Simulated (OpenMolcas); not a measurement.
# One shape, several levels: AlCl (aluminium monochloride)

Wanted: a comparison of 6 runs (HF/STO-3G, UHF/STO-3G, B3LYP/STO-3G, M06-2X/STO-3G, PBE0/STO-3G, r2SCAN/STO-3G) of AlCl (aluminium monochloride). 

The calculation is run with OpenMolcas 26.06.

1 further run of the same task is left out (set aside as unsound or not needed).

**Experimental background.**

For the free AlCl molecule, ultraviolet absorption in laser-ablated gas cooled by helium puts the A¹Π(v′=0) ← X¹Σ⁺(v=0) Q branch of Al³⁵Cl, a peak of overlapping lines, at 38237.4877 ± 0.0005 cm⁻¹ [1]. Laser-induced fluorescence in a cryogenic buffer-gas beam used the same Q transitions, at a nominal wavelength of 261.5 nm [2]. A Dunham fit to the absorption data, which cover only the 0–0 and 1–1 bands, gives a minimum-to-minimum energy Tₑ of 38253.22 ± 0.02 cm⁻¹ [1]. The Q-branch peak lies about 16 cm⁻¹ below this, chiefly because the zero-point energy is smaller in the A state.

For the A state, the fit gives harmonic frequencies ωₑ of 452.54 ± 0.05 cm⁻¹ (Al³⁵Cl) and 447.19 ± 0.05 cm⁻¹ (Al³⁷Cl) [1]; anharmonicity puts the fundamentals about 11 cm⁻¹ lower. The rotational constants Bₑ are 0.24535 ± 0.00002 and 0.23958 ± 0.00002 cm⁻¹, respectively [1]. The equilibrium bond length is reported as 2.1220 Å [1], but Bₑ implies a bond about 0.002 Å longer, so the third decimal is doubtful.

For the a³Π₁ state, two experimental Tₑ values quoted from earlier work are 24593.84 and 24855.46 cm⁻¹ [1]. Their difference is close to the zero-point energy of the triplet state, so the higher value may refer to its v=0 level, counted from the ground-state minimum, rather than to its own minimum. The same two experiments give a³Π₁–a³Π₀ splittings of 65.84 and 62.36 cm⁻¹, and a³Π₂–a³Π₁ splittings of 64.16 and 64.29 cm⁻¹ [1]; the spread is thus much larger for the lower interval.

Sources

[1] "Spectroscopy on the $A^1\Pi \leftarrow X^1\Sigma^+$ Transition of Buffer-Gas Cooled AlCl" (2021, arXiv:2105.01211)
[2] "Low Duty Cycle Pulsed UV Technique for Spectroscopy of Aluminum Monochloride" (2024, arXiv:2406.03483)

This is context; the session makes no direct comparison.

## (1) The system as given

AlCl has 2 atoms, charge 0, and is taken as a singlet. As SMILES, `[Al][Cl]`. The bond length is the measured one.

Bond lengths: Al1–Cl2 2.130 Å.

## (2) The energy at HF/STO-3G (run 1)

mol.xyz reads:

```xyz
2

Al     0.000000     0.000000     0.000000
Cl     0.000000     0.000000     2.130113
```

test.inp reads:

```
&GATEWAY
 BasLib=$CurrDir
 Coord=mol.xyz
 Basis=STO-3G
 Group=NoSym

&SEWARD

&SCF
 Thresholds=1e-10 1e-07 1e-07 1e-05
 PrOrbitals=1 1
```

The basis set STO-3G is read from a file made from the Basis Set Exchange's data (not shown).

Started as:

```console
$ export MOLCAS_MEM=1860
$ pymolcas test.inp > test.log
```

Standard output:

```text
--- Start Module: gateway ---
[...]
--- Stop Module: gateway /rc=_RC_ALL_IS_WELL_ ---
--- Start Module: seward ---
[...]
      Basis functions           18
--- Stop Module: seward /rc=_RC_ALL_IS_WELL_ ---
--- Start Module: scf ---
[...]
       Convergence after   8 Iterations
[...]
::    Total SCF energy                               -693.6566080970
[...]
      Total spin, S                                     0.0000000000
[...]
      Total electronic charge=   30.000000
      Total            charge=   -0.000000
[...]
      Dipole Moment (debye):
      Origin of the operator (angstrom)=    0.0000    0.0000    1.2024
                   X= -3.1866E-16               Y= -1.1613E-16               Z= -4.2987E+00           Total=  4.2987E+00
      Quadrupole Moment (debye*angstrom):
[...]
--- Stop Module: scf /rc=_RC_ALL_IS_WELL_ ---
[...]
```

Run time: 1.5 s. Hardware: 1 thread of Intel Xeon Platinum 8488C (Sapphire Rapids), shared host; peak memory 0.37 GiB.

## (3) The energy at UHF/STO-3G (run 2)

mol.xyz is that of step 2.

step1.inp reads:

```
&gateway
  baslib=$CurrDir
  coord=mol.xyz
  basis=STO-3G
  group=NoSym

&seward

&scf
  uhf
  scramble=0.25
  prorbitals=1 1
```

The basis set STO-3G is read from a file made from the Basis Set Exchange's data (not shown).

Started as:

```console
$ export MOLCAS_MEM=1860
$ pymolcas step1.inp > step1.log
```

Standard output:

```text
--- Start Module: gateway ---
[...]
--- Stop Module: gateway /rc=_RC_ALL_IS_WELL_ ---
--- Start Module: seward ---
[...]
      Basis functions           18
--- Stop Module: seward /rc=_RC_ALL_IS_WELL_ ---
--- Start Module: scf ---
[...]
       Convergence after  12 Iterations
[...]
::    Total SCF energy                               -693.6566080970
[...]
      Total spin, S                                     0.0000000000
[...]
      Total electronic charge=   30.000000
      Total            charge=   -0.000000
[...]
      Dipole Moment (debye):
      Origin of the operator (angstrom)=    0.0000    0.0000    1.2024
                   X=  4.6935E-07               Y=  1.4129E-07               Z= -4.2987E+00           Total=  4.2987E+00
      Quadrupole Moment (debye*angstrom):
[...]
--- Stop Module: scf /rc=_RC_ALL_IS_WELL_ ---
[...]
```

It took 1.8 s on 1 thread of Intel Xeon Platinum 8488C (Sapphire Rapids), shared host; peak memory 0.37 GiB.

## (4) A single-point energy at B3LYP/STO-3G (run 3)

mol.xyz is that of step 3.

test.inp reads:

```
&gateway
baslib = $CurrDir
coord = mol.xyz
basis = STO-3G
group = NoSym
&seward
gridinput
Grid=UltraFine
End of Grid
&scf
ksdft = B3LYP
thresholds = 1e-10 1e-07 1e-07 1e-05
prorbitals = 1 1
```

The basis set STO-3G is read from a file made from the Basis Set Exchange's data (not shown).

Started as:

```console
$ export MOLCAS_MEM=1860
$ pymolcas test.inp > test.log
```

Standard output:

```text
--- Start Module: gateway ---
[...]
--- Stop Module: gateway /rc=_RC_ALL_IS_WELL_ ---
--- Start Module: seward ---
[...]
      Basis functions           18
--- Stop Module: seward /rc=_RC_ALL_IS_WELL_ ---
--- Start Module: scf ---
[...]
       Convergence after   9 Iterations
[...]
::    Total KS-DFT energy                            -694.7348422272
[...]
      Total spin, S                                     0.0000000000
[...]
      Total electronic charge=   30.000000
      Total            charge=   -0.000000
[...]
      Dipole Moment (debye):
      Origin of the operator (angstrom)=    0.0000    0.0000    1.2024
                   X= -3.3565E-16               Y= -2.5443E-16               Z= -3.8093E+00           Total=  3.8093E+00
      Quadrupole Moment (debye*angstrom):
[...]
--- Stop Module: scf /rc=_RC_ALL_IS_WELL_ ---
[...]
```

Wall time 2.4 s (1 thread of Intel Xeon Platinum 8488C (Sapphire Rapids), shared host); peak memory 0.37 GiB.

Runs 4 to 5 aren't shown in full; the table further down has their settings and results.

## (5) A single-point energy at r2SCAN/STO-3G (run 6)

mol.xyz is that of step 4.

test.inp reads:

```
&GATEWAY
  BASLIB
  $CurrDir
  COORD
  mol.xyz
  BASIS
  STO-3G
  GROUP
  NoSym

&SEWARD
  GRIDINPUT
  Grid=UltraFine
  End of Grid

&SCF
  KSDFT
  2
  1.0 MGGA_X_R2SCAN
  1.0 MGGA_C_R2SCAN
  THRESHOLDS
  1e-10 1e-07 1e-07 1e-05
  PRORBITALS
  1 1
```

The basis set STO-3G is read from a file made from the Basis Set Exchange's data (not shown).

Started as:

```console
$ export MOLCAS_MEM=1860
$ pymolcas test.inp > test.log
```

Standard output:

```text
--- Start Module: gateway ---
[...]
--- Stop Module: gateway /rc=_RC_ALL_IS_WELL_ ---
--- Start Module: seward ---
[...]
      Basis functions           18
--- Stop Module: seward /rc=_RC_ALL_IS_WELL_ ---
--- Start Module: scf ---
[...]
       Convergence after   9 Iterations
[...]
::    Total KS-DFT energy                            -694.6954258413
[...]
      Total spin, S                                     0.0000000000
[...]
      Total electronic charge=   30.000000
      Total            charge=   -0.000000
[...]
      Dipole Moment (debye):
      Origin of the operator (angstrom)=    0.0000    0.0000    1.2024
                   X= -4.3918E-16               Y= -3.4374E-16               Z= -3.6834E+00           Total=  3.6834E+00
      Quadrupole Moment (debye*angstrom):
[...]
--- Stop Module: scf /rc=_RC_ALL_IS_WELL_ ---
[...]
```

It took 2.7 s on 1 thread of Intel Xeon Platinum 8488C (Sapphire Rapids), shared host; peak memory 0.37 GiB.

## (6) All runs side by side

| run | level | SCF convergence threshold | scramble | energy (Eh) | dipole moment (D) | HOMO energy (eV) | LUMO energy (eV) | wall time |
| --- | --- | --- | --- | --- | --- | --- | --- | --- |
| 1 | HF/STO-3G | 1e-10 | – | -693.656608 | 4.30 | -5.93 | 8.67 | 1.5 s |
| 2 | UHF/STO-3G | – | 0.25 | -693.656608 | 4.30 | -5.93 | 8.67 | 1.8 s |
| 3 | B3LYP/STO-3G | 1e-10 | – | -694.734842 | 3.81 | -3.29 | 4.06 | 2.4 s |
| 4 | M06-2X/STO-3G | 1e-10 | – | -694.774330 | 4.07 | -4.60 | 5.41 | 2.6 s |
| 5 | PBE0/STO-3G | 1e-10 | – | -694.490316 | 3.85 | -3.52 | 4.31 | 2.4 s |
| 6 | r2SCAN/STO-3G | 1e-10 | – | -694.695426 | 3.68 | -2.56 | 3.49 | 2.7 s |

## (7) Outcome

| quantity | value |
| --- | --- |
| run 6: total energy | -694.69543 Eh |
| run 6: dipole moment | 3.68 D |
| run 6: HOMO energy | -2.56 eV |
| run 6: LUMO energy | 3.49 eV |
| run 6: HOMO–LUMO gap | 6.04 eV |

The dipole moment (its size) runs from 3.68 D (r2SCAN/STO-3G) to 4.30 D (HF/STO-3G). The HOMO–LUMO gap runs from 6.04 eV (r2SCAN/STO-3G) to 14.61 eV (HF/STO-3G). Exact exchange widens orbital gaps. Totals of different functionals can't be ranked against each other. In runs 1, 2, 3, 4, 5, 6 the basis is minimal, so the values are rough. All runs together took 13 s, the longest 2.7 s.
